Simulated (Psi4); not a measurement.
# C2H5F (SMILES CCF): B3LYP/6-31G(d) (Cartesian functions), part 2 of 2

Psi4 1.11. The steps go on from the part before.

**3. The distorted shape at the same level**

Contents of calc.py:

```python
import psi4

psi4.set_memory(1600000000)
psi4.set_num_threads(1)
psi4.core.set_output_file('run.log', False)

mol = psi4.geometry("""
0 1
C     -0.656833     0.351117     0.183265
C      0.153267    -0.814883     0.678365
F      1.438167    -0.402183     0.994365
H     -1.669033     0.021617    -0.064735
H      0.018600     0.998500    -1.160400
H     -0.725433     1.127217     0.947665
H      0.238867    -1.597283    -0.081935
H     -0.281433    -1.251783     1.582665
units angstrom
symmetry c1
""")

psi4.set_options({
    'basis': '6-31G*',
    'puream': False,
    'e_convergence': 1e-09,
    'd_convergence': 1e-08,
    'scf_type': 'pk',
    'dft_radial_points': 99,
    'dft_spherical_points': 590,
})

energy_value, wavefunction = psi4.gradient("b3lyp", return_wfn=True)
psi4.oeprop(wavefunction, "QUADRUPOLE", "WIBERG_LOWDIN_INDICES", "DIPOLE", title="B3LYP")
print('gradient / Eh bohr^-1')
print(energy_value.np.round(6))
print(f'energy = {wavefunction.energy():.10f} Eh')
for k, v in sorted(psi4.core.scalar_variables().items()):
    print(f'{k:45s} {v:18.10f}')
```

On the command line:

```bash
$ python calc.py
```

run.log:

```text
gradient() will perform analytic gradient computation.

   => Loading Basis Set <=

    Name: 6-31G*
    Role: ORBITAL
    Keyword: BASIS

         ---------------------------------------------------------
                                   SCF
                              RKS Reference
                        1 Threads,   1525 MiB Core
         ---------------------------------------------------------

  ==> Geometry <==

    Molecular point group: c1
    Full point group: C1

    Geometry (in Angstrom), charge = 0, multiplicity = 1:

       Center              X                  Y                   Z               Mass
    ------------   -----------------  -----------------  -----------------  -----------------
         C           -1.049083160040     0.640749925343    -0.450900417597    12.000000000000
         C           -0.238983160040    -0.525250074657     0.044199582403    12.000000000000
         F            1.045916839960    -0.112550074657     0.360199582403    18.998403162730
         H           -2.061283160040     0.311249925343    -0.698900417597     1.007825032230
         H           -0.373650160040     1.288132925343    -1.794565417597     1.007825032230
         H           -1.117683160040     1.416849925343     0.313499582403     1.007825032230
         H           -0.153383160040    -1.307650074657    -0.716100417597     1.007825032230
         H           -0.673683160040    -0.962150074657     0.948499582403     1.007825032230

  Running in c1 symmetry.

  Rotational constants: A =      1.09223  B =      0.30884  C =      0.27238 [cm^-1]
  Rotational constants: A =  32744.31408  B =   9258.78496  C =   8165.63756 [MHz]
  Nuclear repulsion =   77.849467928533969

  Charge       = 0
  Multiplicity = 1
  Electrons    = 26
  Nalpha       = 13
  Nbeta        = 13

  ==> Algorithm <==

  SCF Algorithm Type is PK.
  DIIS enabled.
  MOM disabled.
  Fractional occupation disabled.
  Guess Type is SAD.
  Energy threshold   = 1.00e-09
  Density threshold  = 1.00e-08
  Integral threshold = 1.00e-12

  ==> Primary Basis <==

  Basis Set: 6-31G*
    Blend: 6-31G*
    Number of shells: 28
    Number of basis functions: 55
    Number of Cartesian functions: 55
    Spherical Harmonics?: false
    Max angular momentum: 2

  ==> DFT Potential <==

   => LibXC <=

    Version 7.1.2

   => Composite Functional: B3LYP <=

    B3LYP Hyb-GGA Exchange-Correlation Functional

    Deriv               =              1
    GGA                 =           TRUE
    Meta                =          FALSE

    Exchange Hybrid     =           TRUE
    MP2 Hybrid          =          FALSE

   => Exchange Functionals <=

    0.0800   Slater exchange
    0.7200         Becke 88

   => Exact (HF) Exchange <=

    0.2000               HF

   => Correlation Functionals <=

    0.1900   Vosko, Wilk & Nusair (VWN5_RPA)
    0.8100   Lee, Yang & Parr

   => LibXC Density Thresholds  <==

    XC_HYB_GGA_XC_B3LYP:  1.00E-15

   => Molecular Quadrature <=

    Radial Scheme          =       TREUTLER
    Pruning Scheme         =           NONE
    Nuclear Scheme         =       TREUTLER

    Blocking Scheme        =         OCTREE
    BS radius alpha        =              1
    Pruning alpha          =              1
    Radial Points          =             99
    Spherical Points       =            590
    Total Points           =         443085
    Total Blocks           =           3142
    Max Points             =            256
    Max Functions          =             55
    Weights Tolerance      =       1.00E-15

  ==> Integral Setup <==

  Using in-core PK algorithm.
   Calculation information:
      Number of atoms:                   8
      Number of AO shells:              28
      Number of primitives:             65
      Number of atomic orbitals:        55
      Number of basis functions:        55

      Integral cutoff                 1.00e-12
      Number of threads:                 1

  Performing in-core PK
  Using 2373140 doubles for integral storage.
  We computed 81792 shell quartets total.
  Whereas there are 82621 unique shell quartets.

  ==> DiskJK: Disk-Based J/K Matrices <==

    J tasked:                  Yes
    K tasked:                  Yes
    wK tasked:                  No
    Memory [MiB]:              489
    Schwarz Cutoff:          1E-12

  Cached 100.0% of DFT collocation blocks in 0.639 [GiB].

  Minimum eigenvalue in the overlap matrix is 5.1420359094E-03.
  Reciprocal condition number of the overlap matrix is 8.1150893932E-04.
    Using symmetric orthogonalization.

  ==> Pre-Iterations <==

  SCF Guess: Superposition of Atomic Densities via on-the-fly atomic UHF (no occupation information).

   -------------------------
    Irrep   Nso     Nmo
   -------------------------
     A         55      55
   -------------------------
    Total      55      55
   -------------------------

  ==> Iterations <==

                        Total Energy        Delta E     RMS |[F,P]|

   @RKS iter SAD:  -178.38682140982954   -1.78387e+02   0.00000e+00
   @RKS iter   1:  -178.77911599896100   -3.92295e-01   1.10412e-02 DIIS/ADIIS
   @RKS iter   2:  -178.63413172457822    1.44984e-01   1.35208e-02 DIIS/ADIIS
   @RKS iter   3:  -178.98059360161608   -3.46462e-01   1.06479e-03 DIIS/ADIIS
   @RKS iter   4:  -178.98150695218624   -9.13351e-04   7.66936e-04 DIIS/ADIIS
   @RKS iter   5:  -178.98211874554039   -6.11793e-04   1.14815e-04 DIIS/ADIIS
   @RKS iter   6:  -178.98213290695821   -1.41614e-05   4.09582e-05 DIIS
   @RKS iter   7:  -178.98213507930262   -2.17234e-06   5.83208e-06 DIIS
   @RKS iter   8:  -178.98213513250857   -5.32060e-08   8.19230e-07 DIIS
   @RKS iter   9:  -178.98213513367568   -1.16711e-09   1.02804e-07 DIIS
   @RKS iter  10:  -178.98213513369117   -1.54898e-11   2.06003e-08 DIIS
   @RKS iter  11:  -178.98213513369222   -1.05160e-12   2.52702e-09 DIIS
  Energy and wave function converged.

  ==> Post-Iterations <==

   Electrons on quadrature grid:
      Ntotal   =   25.9999998779 ; deviation = -1.221e-07

    Orbital Energies [Eh]
    ---------------------

    Doubly Occupied:

       1A    -24.663459     2A    -10.261855     3A    -10.225187
       4A     -1.172809     5A     -0.760460     6A     -0.618314
       7A     -0.491808     8A     -0.486456     9A     -0.444679
      10A     -0.398914    11A     -0.344476    12A     -0.330942
      13A     -0.306029

    Virtual:

      14A     -0.002942    15A      0.104091    16A      0.131196
      17A      0.153045    18A      0.167851    19A      0.181040
      20A      0.240118    21A      0.508214    22A      0.540163
      23A      0.570748    24A      0.602507    25A      0.642996
      26A      0.652727    27A      0.797243    28A      0.817355
      29A      0.851798    30A      0.893055    31A      0.925582
      32A      0.969762    33A      1.124507    34A      1.274331
      35A      1.291072    36A      1.332214    37A      1.460089
      38A      1.477378    39A      1.774250    40A      1.798879
      41A      1.833346    42A      1.871029    43A      1.926785
      44A      1.982709    45A      2.051001    46A      2.120265
      47A      2.220721    48A      2.329321    49A      2.424836
      50A      2.466630    51A      2.658912    52A      3.003781
      53A      4.083557    54A      4.168289    55A      4.378962

    Final Occupation by Irrep:
              A
    DOCC [    13 ]
    NA   [    13 ]
    NB   [    13 ]

  @RKS Final Energy:  -178.98213513369222

   => Energetics <=

    Nuclear Repulsion Energy =             77.8494679285339686
    One-Electron Energy =                -399.2492789129402126
    Two-Electron Energy =                 161.0784922565752595
    DFT Exchange-Correlation Energy =     -18.6608164058612260
    Empirical Dispersion Energy =           0.0000000000000000
    VV10 Nonlocal Energy =                  0.0000000000000000
    Total Energy =                       -178.9821351336922248

Computation Completed

Properties will be evaluated at   0.000000,   0.000000,   0.000000 [a0]

Properties computed using the SCF density matrix

 Multipole Moments:

 ------------------------------------------------------------------------------------
     Multipole            Electronic (a.u.)      Nuclear  (a.u.)        Total (a.u.)
 ------------------------------------------------------------------------------------

 L = 1.  Multiply by 2.5417464519 to convert [e a0] to [Debye]
 Dipole X            :          4.3880707           -5.0924891           -0.7044184
 Dipole Y            :         -1.0594532            0.8059324           -0.2535208
 Dipole Z            :          2.1952643           -2.1655805            0.0296838
 Magnitude           :                                                    0.7492391

 ------------------------------------------------------------------------------------

	total time  =          7 seconds =       0.12 minutes

         ------------------------------------------------------------
                                   SCF GRAD
         ------------------------------------------------------------

  ==> Geometry <==

    Molecular point group: c1
    Full point group: C1

    Geometry (in Angstrom), charge = 0, multiplicity = 1:

       Center              X                  Y                   Z               Mass
    ------------   -----------------  -----------------  -----------------  -----------------
         C           -1.049083160040     0.640749925343    -0.450900417597    12.000000000000
         C           -0.238983160040    -0.525250074657     0.044199582403    12.000000000000
         F            1.045916839960    -0.112550074657     0.360199582403    18.998403162730
         H           -2.061283160040     0.311249925343    -0.698900417597     1.007825032230
         H           -0.373650160040     1.288132925343    -1.794565417597     1.007825032230
         H           -1.117683160040     1.416849925343     0.313499582403     1.007825032230
         H           -0.153383160040    -1.307650074657    -0.716100417597     1.007825032230
         H           -0.673683160040    -0.962150074657     0.948499582403     1.007825032230

  Nuclear repulsion =   77.849467928533969

  ==> Basis Set <==

  Basis Set: 6-31G*
    Blend: 6-31G*
    Number of shells: 28
    Number of basis functions: 55
    Number of Cartesian functions: 55
    Spherical Harmonics?: false
    Max angular momentum: 2

  ==> DirectJKGrad: Integral-Direct SCF Gradients <==

    Gradient:                    1
    J tasked:                  Yes
    K tasked:                  Yes
    wK tasked:                  No
    Integrals threads:           1
    Schwarz Cutoff:          1E-12

  ==> DFT Potential <==

   => LibXC <=

    Version 7.1.2

   => Composite Functional: B3LYP <=

    B3LYP Hyb-GGA Exchange-Correlation Functional

    Deriv               =              1
    GGA                 =           TRUE
    Meta                =          FALSE

    Exchange Hybrid     =           TRUE
    MP2 Hybrid          =          FALSE

   => Exchange Functionals <=

    0.0800   Slater exchange
    0.7200         Becke 88

   => Exact (HF) Exchange <=

    0.2000               HF

   => Correlation Functionals <=

    0.1900   Vosko, Wilk & Nusair (VWN5_RPA)
    0.8100   Lee, Yang & Parr

   => LibXC Density Thresholds  <==

    XC_HYB_GGA_XC_B3LYP:  1.00E-15

   => Molecular Quadrature <=

    Radial Scheme          =       TREUTLER
    Pruning Scheme         =           NONE
    Nuclear Scheme         =       TREUTLER

    Blocking Scheme        =         OCTREE
    BS radius alpha        =              1
    Pruning alpha          =              1
    Radial Points          =             99
    Spherical Points       =            590
    Total Points           =         443085
    Total Blocks           =           3142
    Max Points             =            256
    Max Functions          =             55
    Weights Tolerance      =       1.00E-15

  -Total Gradient:
     Atom            X                  Y                   Z
    ------   -----------------  -----------------  -----------------
       1       -0.023865051096    -0.023772979395     0.052833286127
       2       -0.010103100999    -0.002716381563     0.010814459061
       3       -0.004580445125    -0.001164334908    -0.002829484617
       4       -0.001066029280    -0.003274173284     0.008533484147
       5        0.037637174909     0.035175848540    -0.074094953123
       6       -0.004773027706    -0.006303294396     0.006255333507
       7        0.001975558128     0.002106767063     0.000627142744
       8        0.004767683675    -0.000059383389    -0.002140121692

	total time  =          1 seconds =       0.02 minutes

Properties will be evaluated at   0.000000,   0.000000,   0.000000 [a0]

Properties computed using the B3LYP density matrix

 Multipole Moments:

 ------------------------------------------------------------------------------------
     Multipole            Electronic (a.u.)      Nuclear  (a.u.)        Total (a.u.)
 ------------------------------------------------------------------------------------

 L = 1.  Multiply by 2.5417464519 to convert [e a0] to [Debye]
 Dipole X            :          4.3880707           -5.0924891           -0.7044184
 Dipole Y            :         -1.0594532            0.8059324           -0.2535208
 Dipole Z            :          2.1952643           -2.1655805            0.0296838
 Magnitude           :                                                    0.7492391

 L = 2.  Multiply by 1.3450342976 to convert [e a0^2] to [Debye ang]
 Quadrupole XX       :        -96.2534398           81.8013201          -14.4521196
 Quadrupole XY       :         22.3867083          -22.1306928            0.2560155
 Quadrupole XZ       :        -27.1663370           26.4154930           -0.7508440
 Quadrupole YY       :        -51.7047828           37.9675772          -13.7372056
 Quadrupole YZ       :         15.7689352          -15.3513852            0.4175500
 Quadrupole ZZ       :        -41.3270427           27.2077375          -14.1193052
 Traceless XX        :        -33.1583513           32.8091085           -0.3492428
 Traceless YY        :         11.3903056          -11.0246344            0.3656712
 Traceless ZZ        :         21.7680457          -21.7844741           -0.0164284

 ------------------------------------------------------------------------------------

  Wiberg Bond Indices using Orthogonal Lowdin Orbitals:

  Irrep: 1 Size: 8 x 8

                 1                   2                   3                   4                   5

    1     0.00000000000000     1.14112912658506     0.06302615105135     0.93587466183363     0.93231917754731
    2     1.14112912658506     0.00000000000000     1.09266635451976     0.02918641120328     0.02334375574882
    3     0.06302615105135     1.09266635451976     0.00000000000000     0.01598266830923     0.00393683517937
    4     0.93587466183363     0.02918641120328     0.01598266830923     0.00000000000000     0.00466985935016
    5     0.93231917754731     0.02334375574882     0.00393683517937     0.00466985935016     0.00000000000000
    6     0.94305272718153     0.02072033165318     0.00388131752274     0.00625913292984     0.00623125116919
    7     0.01919523484617     0.92352937845629     0.03122052657014     0.00117177778351     0.00416118704165
    8     0.01722096747473     0.91263083000441     0.03109278917193     0.00100476887812     0.02787033598835

                 6                   7                   8

    1     0.94305272718153     0.01919523484617     0.01722096747473
    2     0.02072033165318     0.92352937845629     0.91263083000441
    3     0.00388131752274     0.03122052657014     0.03109278917193
    4     0.00625913292984     0.00117177778351     0.00100476887812
    5     0.00623125116919     0.00416118704165     0.02787033598835
    6     0.00000000000000     0.01353533586544     0.00166887405762
    7     0.01353533586544     0.00000000000000     0.00748096480715
    8     0.00166887405762     0.00748096480715     0.00000000000000

  Atomic Valences:

 #  #
 Irrep: 1
      1:    4.051818046519792
      2:    4.143206188170801
      3:    1.241806642324519
      4:    0.994149280287764
      5:    1.002532402024848
      6:    0.995348970379543
      7:    1.000294405370346
      8:    0.998969530382307
```

Standard output:

```text
gradient / Eh bohr^-1
[[-2.3865e-02 -2.3773e-02  5.2833e-02]
 [-1.0103e-02 -2.7160e-03  1.0814e-02]
 [-4.5800e-03 -1.1640e-03 -2.8290e-03]
 [-1.0660e-03 -3.2740e-03  8.5330e-03]
 [ 3.7637e-02  3.5176e-02 -7.4095e-02]
 [-4.7730e-03 -6.3030e-03  6.2550e-03]
 [ 1.9760e-03  2.1070e-03  6.2700e-04]
 [ 4.7680e-03 -5.9000e-05 -2.1400e-03]]
energy = -178.9821351337 Eh
CURRENT ENERGY                                   -178.9821351337
CURRENT REFERENCE ENERGY                         -178.9821351337
DD SOLVATION ENERGY                                 0.0000000000
DFT FUNCTIONAL TOTAL ENERGY                      -178.9821351337
DFT TOTAL ENERGY                                 -178.9821351337
DFT VV10 ENERGY                                     0.0000000000
DFT XC ENERGY                                     -18.6608164059
GRID ELECTRONS ALPHA                               12.9999999390
GRID ELECTRONS BETA                                12.9999999390
GRID ELECTRONS TOTAL                               25.9999998779
NUCLEAR REPULSION ENERGY                           77.8494679285
ONE-ELECTRON ENERGY                              -399.2492789129
PCM POLARIZATION ENERGY                             0.0000000000
PE ENERGY                                           0.0000000000
SCF ITERATION ENERGY                             -178.9821351337
SCF ITERATIONS                                     11.0000000000
SCF TOTAL ENERGY                                 -178.9821351337
TWO-ELECTRON ENERGY                               161.0784922566
XC GRID RADIAL POINTS                              99.0000000000
XC GRID SPHERICAL POINTS                          590.0000000000
XC GRID TOTAL POINTS                           443085.0000000000
```

Run time: 9.3 s. Hardware: 1 thread of Intel Xeon 6975P-C (Granite Rapids), shared host; peak memory 0.91 GiB.

**4. Results**

The summary covers parts 1 to 2.

At B3LYP/6-31G* (Cartesian functions):

| quantity | value |
| --- | --- |
| first shape: total energy | -179.05621 Eh |
| first shape: dipole moment | 1.70 D |
| first shape: HOMO energy | -8.73 eV |
| first shape: LUMO energy | 2.79 eV |
| first shape: HOMO–LUMO gap | 11.51 eV |
| first shape: largest force on an atom | 0.366 eV/Å |
| distorted shape: total energy | -178.98214 Eh |
| distorted shape: dipole moment | 1.90 D |
| distorted shape: HOMO energy | -8.33 eV |
| distorted shape: LUMO energy | -0.08 eV |
| distorted shape: HOMO–LUMO gap | 8.25 eV |
| distorted shape: largest force on an atom | 4.641 eV/Å |
| energy change with the C1–H5 bond stretched from 1.092 to 1.637 Å | 2.016 eV |

**Reading.** With the C1–H5 bond stretched from 1.092 to 1.637 Å the energy rises by 2.02 eV (194 kJ/mol). The first shape isn't relaxed at this level, so the change isn't measured from a minimum. The largest force (first shape) is 0.37 eV/Å: the shape isn't a stationary point for this species at this level. Mulliken charges (first shape) run from -0.47 on C1 to +0.16 on H6; they depend strongly on the basis. Experiment gives 1.96 D for the dipole moment (NIST CCCBDB), so the computed value is 0.26 D (13 %) too low.
